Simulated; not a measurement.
With the unnamed program at the HSE06 level (PAW), MgF₂ in the rutile structure (P4_2/mnm) relaxes to a = 4.642 Å, c = 3.056 Å. Mg has 6 nearest neighbours from 1.99 Å (octahedral); F has 3 nearest neighbours from 1.99 Å (trigonal planar).

The Kohn–Sham gap is 9.39 eV (direct). The valence maximum lies at Γ and the conduction minimum at Γ.

The bulk modulus is 99.2 GPa. Bader charges are Mg +1.79, F -0.90 e.

Measured, for comparison: gap (eV) 12.40 [temperature not stated; as given in Andrés Aguado, Andrés Ayuela, José M. López et al., Journal of the Physical Society of Japan (1999), arXiv:cond-mat/9901145] against 9.39. The calculation is for a static lattice.

The HSE06 relaxation kept the symmetry of its start. The hybrid was solved on a coarse mesh, the path and, where they were found, the r²SCAN edge points; its band edges are the extreme levels among these.

Potentials: the earlier of the program's two PAW sets. The files were generated under PBE; for other functionals the program regenerates the frozen cores, and for LDA and PBEsol the local potential too.
